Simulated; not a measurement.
A comparison from first-principles data. A high bulk conductivity rests on phonons with long mean free paths, and thin layers cut exactly those.

cubic BN serves as the reference. Boundaries 50 nm apart add a scattering rate |v|/L to each mode. Flux 2 GW/m² across the layer.

Levels of theory: bulk κ: PBE, phonon Boltzmann equation with three-phonon and isotope scattering, 300 K, full solution, mean over directions; bulk κ by relaxation time, film κ, the median mean free path: PBE, phonon Boltzmann equation with three-phonon and isotope scattering, 300 K, relaxation-time approximation.

Runs started from generated or typed cells of the structure named: AlP; cubic BN; PbS. Over 15 meV/atom above the lowest phase of their formula at hand: cubic BN (60 meV/atom, r²SCAN). Spin–orbit coupling is left out unless named.

Working rules: share kept = film value/bulk value, both by relaxation time; drop = flux × thickness/κ; relative value = κ_film/κ_film,ref.

```csv
crystal,bulk κ (W/(m·K)),"bulk κ, relaxation time (W/(m·K))",κ at 50 nm (W/(m·K)),median mean free path (nm),measured κ near 300 K (W/(m·K)),share kept (%),temperature drop (K),film κ (relative)
SrCl2 (fluorite),2.1,1.9,1.5,4.7,2.30,79,67,0.0115
AlP (zinc blende),91,87,24,150,90,28,4.2,0.185
RbCl (rock salt),1.8,1.7,1.2,9.8,2.80,71,83,9.2e-3
KI (rock salt),1.4,1.3,0.91,13,2.60,70,110,7.0e-3
KBr (rock salt),2.6,2.4,1.7,12,3.40,71,59,0.0131
"cubic BN, reference",760,670,130,250,760,19,0.77,1.00
PbS (rock salt),1.5,1.2,1.1,1.4,–,?,?,?
CdF2 (fluorite),2.8,2.2,2.0,1.5,4.30,91,50,0.0154
NaF (rock salt),22,18,12,16,–,?,?,?
SrO (rock salt),9.2,9.0,4.7,41,–,52,21,0.036
```

What belongs in the gaps?


- PbS: share kept: 100 × 1.1/1.2 = 92 %; temperature drop: 2 GW/m² × 50 nm/1.1 = 91 K; relative film κ: 1.1/130 = 8.5e-3.
- NaF: share kept: 100 × 12/18 = 67 %; temperature drop: 2 GW/m² × 50 nm/12 = 8.3 K; relative film κ: 12/130 = 0.092.

In order of relative film κ, highest first: cubic BN (1.00 ± 0.18), AlP (0.185 ± 0.033), NaF (0.092 ± 0.017), SrO (0.036 ± 0.0065), CdF2 (0.0154 ± 0.0028) ≈ KBr (0.0131 ± 0.0024) ≈ SrCl2 (0.0115 ± 0.0021) ≈ RbCl (9.2e-3 ± 0.0017) ≈ PbS (8.5e-3 ± 0.0015) ≈ KI (7.0e-3 ± 0.0013). The ± follows from allowances picked for this note (film κ 15 %, 10 % for the model), carried to first order and added in quadrature, each row's own inputs moving alone; ≈ joins neighbours closer than their two ± added in quadrature. 0 of the 9 others clearly beat the reference on this figure.

Bulk κ, computed minus measured: SrCl2 −9 %, AlP +1 %, RbCl −36 %, KI −46 %, KBr −24 %, cubic BN 0 %, CdF2 −35 %.

Four-phonon, defect and interface scattering are left out, and supercells and meshes follow a common rule, not a convergence test for each crystal. The rows are a sample and no shortlist: familiar crystals first, some related and some not, whatever their agreement with measurement; tables with many equal figures were not kept. As a rule kept out of such tables: 4f compounds, open-shell compounds run without a Hubbard term, cells found unstable in the tests at hand, cells close to a higher symmetry, and runs set to a pressure or over 12 % in volume from the crystal's fullest run. A dash marks a value that is not given here.

A measured value of the kinds listed is shown where the reference table holds a checked lead value of that kind for the structure, not marked there as doubtful, approximate or recalled, whatever its agreement with ours; values from the Materials Project, the COD, web pages and sources after 2024 are not used, and direct gaps only where our runs find the gap direct. Measured values: SrCl2 κ (lattice; room temperature; 300 K), CdF2 κ (lattice; room temperature; 300 K), as given in arXiv:1611.05481. AlP κ (lattice; room temperature; 300 K), RbCl κ (lattice; room temperature; 300 K), KI κ (lattice; room temperature; 300 K), KBr κ (lattice; room temperature; 300 K), cubic BN κ (lattice; room temperature; 300 K), as given in Toher et al. 2017, arXiv:1611.05714. Differences from them hold thermal and zero-point effects unless the basis says static lattice.
